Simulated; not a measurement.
Problem. MgF₂ (rutile, P4_2/mnm) is relaxed with DFT-LDA with PAW potentials. What lattice parameters of the conventional cell result?

Solution. a = 4.556 Å, c = 3.012 Å.

Problem. Give the free coordinates with the occupied sites.

Solution. In one choice of origin and axes:

```json
[
 {"atom": "Mg", "site": "2a", "symmetry": "m.mm", "x": "0.0000", "y": "0.0000", "z": "0.0000"},
 {"atom": "F", "site": "4f", "symmetry": "m.2m", "x": "0.3030", "y": "0.3030", "z": "0.0000"}
]
```

Problem. Is it a metal or does it have a gap at this level?

Solution. A gap of 7.09 eV, direct.

Measured, for comparison: gap (eV) 12.40 [temperature not stated; as given in Andrés Aguado, Andrés Ayuela, José M. López et al., Journal of the Physical Society of Japan (1999), arXiv:cond-mat/9901145] against 7.09. The calculation is for a static lattice.

The cell was relaxed with LDA under the symmetry of its start.

Potentials: the later of the program's two PAW sets.
